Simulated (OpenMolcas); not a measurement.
# HCN (hydrogen cyanide), step by step

Aim: the energy (singlet HCN, HF/ANO-R0), then a single-point energy (singlet HCN, CASSCF(10,9)/ANO-R2), then the energy (singlet HCN, CASPT2(10,9)/ANO-R2), then a single-point energy (doublet CHN+, CASPT2(9,9)/ANO-R2) of CHN. 

Program for the calculation: OpenMolcas 26.06.

**What is known from experiment.**

In solid argon at 5 K, infrared absorption places the bend of HCN at 720.9 ± 0.2 cm⁻¹, the C–N stretch of the isolated molecule at 2093.1 cm⁻¹ and the C–H stretch at 3305.5 ± 0.2 cm⁻¹ [3]. Gaseous HCN formed by 193 nm photolysis of methyl cyanoformate emits near 700 cm⁻¹ (bend), 1410 cm⁻¹ (bend overtone) and 3310 cm⁻¹ (C–H stretch), bands that emerge only after spectral reconstruction [1]. The two C–H positions agree within the 12 cm⁻¹ resolution of the emission spectra. The difference in the bend is no measure of the matrix shift, as the emission band lies at the edge of the detected range and the gas-phase fundamental is roughly 710 cm⁻¹. A harmonic calculation should place the C–H stretch roughly 130 cm⁻¹ above the observed fundamental. In circumstellar gas around V4334 Sgr, low-resolution absorption features at 14.03 and 14.14 µm are assigned to the 2ν₂–ν₂ hot band of H¹²CN and the Q branch of H¹³CN [2].

For HCN in a large excess of solid NH₃, isothermal infrared kinetics between 60 and 105 K give an Arrhenius activation energy of 2.7 ± 0.4 kJ/mol for the formation of NH₄⁺CN⁻, with a prefactor of only 0.016 s⁻¹ [4]. So small a prefactor suggests an effective energy for the ice, not the barrier of an elementary gas-phase step.

Sources

[1] "Predissociation of methyl cyanoformate: The HCN and HNC channels" (2016, arXiv:1606.06230)
[2] "The infrared view of dust and molecules around V4334 Sgr (Sakurai's Object): a 20-year retrospective" (2020, arXiv:2002.00907)
[3] "Cyanides, Isocyanides, and Hydrides of Zn, Cd and Hg from Metal Atom and HCN Reactions: Matrix Infrared Spectra and Electronic Structure Calculations" (2021, doi:10.1002/cphc.202100011)
[4] "The thermal reactivity of HCN and NH3 in interstellar ice analogues" (2012, arXiv:1210.7066)

This is context; the session makes no direct comparison.

### Step 1. The system as given

HCN has 3 atoms, charge 0, and is taken as a singlet. SMILES: `C#N`. Geometry: relaxed at PBE0-D4/def2-TZVP.

Bond lengths: C1–N2 1.146 Å, C1–H3 1.069 Å. Angles: N2–C1–H3 180.0°.

### Step 2. The energy at HF/ANO-R0 (sfX2C) (run 1)

The input, step1.input:

```
&GATEWAY
 Coord
 3
 bohr
 C     -0.01058247    -0.04610932    -0.01058247
 N      0.47621098     2.00499942     0.48225811
 H     -0.46562852    -1.95889010    -0.47148667
 Basis
 ANO-R0
 Group
 NoSym

&SEWARD

&SCF
 PrOrbitals
 1 1
```

Launch:

```console
$ export MOLCAS_MEM=1860
$ pymolcas step1.input > step1.log
```

The program printed, shortened:

```text
--- Start Module: gateway ---
[...]
--- Stop Module: gateway /rc=_RC_ALL_IS_WELL_ ---
--- Start Module: seward ---
[...]
      Basis functions           11
--- Stop Module: seward /rc=_RC_ALL_IS_WELL_ ---
--- Start Module: scf ---
[...]
       Convergence after   9 Iterations
[...]
::    Total SCF energy                                -92.7140809564
[...]
      Total spin, S                                     0.0000000000
[...]
      Total electronic charge=   14.000000
      Total            charge=   -0.000000
[...]
      Dipole Moment (debye):
      Origin of the operator (angstrom)=    0.1190    0.5005    0.1205
                   X= -5.0802E-01               Y= -2.1360E+00               Z= -5.1453E-01           Total=  2.2551E+00
      Quadrupole Moment (debye*angstrom):
[...]
--- Stop Module: scf /rc=_RC_ALL_IS_WELL_ ---
[...]
```

Wall time 1.6 s (1 thread of Arm Neoverse V2, shared host); peak memory 0.41 GiB.

### Step 3. A single-point energy at CASSCF(10,9)/ANO-R2 (sfX2C, RICD fitting) (run 2)

The input, step2.input:

```
* CHN CASSCF
&GATEWAY
Coord
3
bohr
C     -0.01058247    -0.04610932    -0.01058247
N      0.47621098     2.00499942     0.48225811
H     -0.46562852    -1.95889010    -0.47148667
Basis = ANO-R0
Group = NoSym
&SEWARD
&RASSCF
FileOrb = $CurrDir/step1.ScfOrb
Spin = 1
Nactel = 10 0 0
Inactive = 2
Ras2 = 9
OrbListing = Nothing
>>> COPY $Project.RunFile RUNFIL1
>>> COPY $Project.RasOrb INPORB
&GATEWAY
Coord
3
bohr
C     -0.01058247    -0.04610932    -0.01058247
N      0.47621098     2.00499942     0.48225811
H     -0.46562852    -1.95889010    -0.47148667
Basis = ANO-R2
Group = NoSym
RICD
&SEWARD
>>> COPY $Project.RunFile RUNFIL2
&EXPBAS
&RASSCF
FileOrb = $Project.ExpOrb
Spin = 1
Nactel = 10 0 0
Inactive = 2
Ras2 = 9
OrbListing = Nothing
```

Launch:

```console
$ export MOLCAS_MEM=1860
$ pymolcas step2.input > step2.log
```

The program printed, shortened:

```text
--- Start Module: gateway ---
[...]
--- Stop Module: gateway /rc=_RC_ALL_IS_WELL_ ---
[...]
      Basis functions           11
[...]
      Number of active orbitals                  9
[...]
      Spin quantum number                      0.0
[...]
      Active orbitals                            9
[...]
      Number of CSFs                          5292
[...]
      Number of root(s) required                 1
[...]
      Convergence after  5 iterations
[...]
      printout of CI-coefficients larger than  0.05 for root  1
      energy=     -92.869403
      conf/sym  111111111     Coeff  Weight
             1  222220000  -0.95287 0.90796
            10  222200020   0.13005 0.01691
            28  222ud0ud0  -0.11753 0.01381
            30  222uu0dd0   0.08283 0.00686
           105  2u22du0d0  -0.06099 0.00372
           179  222020200   0.13005 0.01691
[...]
      Natural orbitals and occupation numbers for root  1
      sym 1:   1.990871   1.976695   1.981351   1.928777   1.928777   0.025589   0.077367   0.077367   0.013207
      ************************************************************************************************************************
      *                                                    Final results                                                     *
[...]
::    RASSCF root number  1 Total energy:    -92.86940281
[...]
      Basis functions           80
[...]
--- Start Module: expbas ---
[...]
--- Stop Module: expbas /rc=_RC_ALL_IS_WELL_ ---
--- Start Module: rasscf ---
[...]
      Convergence after 14 iterations
[...]
      Natural orbitals and occupation numbers for root  1
      sym 1:   1.993715   1.980633   1.979276   1.939485   1.939485   0.025884   0.064120   0.064120   0.013282
      ************************************************************************************************************************
      *                                                    Final results                                                     *
[...]
::    RASSCF root number  1 Total energy:    -93.10529829
[...]
      Total electronic charge=   14.000000
      Total            charge=   -0.000000
[...]
      Dipole Moment (debye):
      Origin of the operator (angstrom)=    0.1190    0.5005    0.1205
                   X= -6.5796E-01               Y= -2.7695E+00               Z= -6.6626E-01           Total=  2.9235E+00
      Quadrupole Moment (debye*angstrom):
[...]
--- Stop Module: rasscf /rc=_RC_ALL_IS_WELL_ ---
[...]
```

It took 7.5 s on 1 thread of Arm Neoverse V2, shared host; peak memory 0.41 GiB.

Run 3 isn't shown in full; the table further down has it.

### Step 4. The doublet cation: the energy at CASPT2(9,9)/ANO-R2 (sfX2C, RICD fitting, ipea shift 0.25 Eh, pt2 variant SS) (run 4)

The input, step4.input:

```
* CHN CASPT2

&GATEWAY
 COORD
 3
 angstrom
 C       -0.005600      -0.024400      -0.005600
 N        0.252000       1.061000       0.255200
 H       -0.246400      -1.036600      -0.249500
 BASIS
 ANO-R2
 GROUP
 NoSym
 RICD

&SEWARD

&RASSCF
 FILEORB
 $CurrDir/step2.RasOrb
 SPIN
 2
 NACTEL
 9 0 0
 INACTIVE
 2
 RAS2
 9
 ORBLISTING
 Nothing

&CASPT2
 IMAGINARY
 0.2
```

Launch:

```console
$ export MOLCAS_MEM=1860
$ pymolcas step4.input > step4.log
```

The program printed, shortened:

```text
--- Start Module: gateway ---
[...]
--- Stop Module: gateway /rc=_RC_ALL_IS_WELL_ ---
[...]
      Basis functions           80
[...]
--- Start Module: rasscf ---
[...]
      Number of active orbitals                  9
[...]
      Spin quantum number                      0.5
[...]
      Active orbitals                            9
[...]
      Number of CSFs                          8820
[...]
      Number of root(s) required                 1
[...]
      Convergence after 29 iterations
[...]
      printout of CI-coefficients larger than  0.05 for root  1
      energy=     -92.645555
      conf/sym  111111111     Coeff  Weight
             5  u22220000   0.94443 0.89196
            24  u222d00u0  -0.09065 0.00822
            39  u22d20u00   0.09066 0.00822
            80  u222u00d0   0.05626 0.00316
            91  u22u20d00  -0.05626 0.00316
           162  u22200020  -0.12677 0.01607
[...]
      Natural orbitals and occupation numbers for root  1
      sym 1:   1.003335   1.982372   1.977683   1.920721   1.920722   0.022628   0.080100   0.080099   0.012339
      ************************************************************************************************************************
      *                                                    Final results                                                     *
[...]
::    RASSCF root number  1 Total energy:    -92.64555472
[...]
      Total electronic charge=   13.000000
      Total            charge=    1.000000
[...]
      Dipole Moment (debye):
      Origin of the operator (angstrom)=    0.1190    0.5005    0.1205
                   X= -3.3652E-01               Y= -1.4189E+00               Z= -3.4066E-01           Total=  1.4975E+00
      Center of Charge (angstrom)
[...]
--- Stop Module: rasscf /rc=_RC_ALL_IS_WELL_ ---
[...]
--- Start Module: caspt2 ---
[...]
      E2 (Variational):          -0.1564865759
      Total energy:             -92.8020412910
[...]
      Reference weight:           0.96327
[...]
::    CASPT2 Root  1     Total energy:    -92.80204129
[...]
--- Stop Module: caspt2 /rc=_RC_ALL_IS_WELL_ ---
[...]
```

Wall time 11 s (1 thread of Arm Neoverse V2, shared host); peak memory 0.083 GiB.

### Step 5. Overview of the runs

```csv
run,level,integral approximation,active rule,partner,energy (Eh),dipole moment (D) of the reference,wall time
1,HF/ANO-R0 (sfX2C),none,–,base,-92.714081,2.26,1.6 s
2,"CASSCF(10,9)/ANO-R2 (sfX2C, RICD fitting)",RICD,full valence,base,-93.105298,2.92,7.5 s
3,"CASPT2(10,9)/ANO-R2 (sfX2C, RICD fitting, ipea shift 0.25 Eh, pt2 variant SS)",RICD,full valence,base,-93.306487,2.92,6.3 s
4,"CASPT2(9,9)/ANO-R2 (sfX2C, RICD fitting, ipea shift 0.25 Eh, pt2 variant SS)",RICD,full valence,cation,–,–,11 s
```

### Step 6. Outcome

| quantity | value |
| --- | --- |
| run 3, CASPT2(10,9)/ANO-R2: total energy | -93.30649 Eh |
| run 3, CASPT2(10,9)/ANO-R2: dipole moment (CASSCF density) | 2.92 D |

In run 1 the basis is minimal, so the values are rough. All runs together took 27 s, the longest 11 s. 1 of the 4 runs ended normally but are set aside, since settings or state are in doubt.
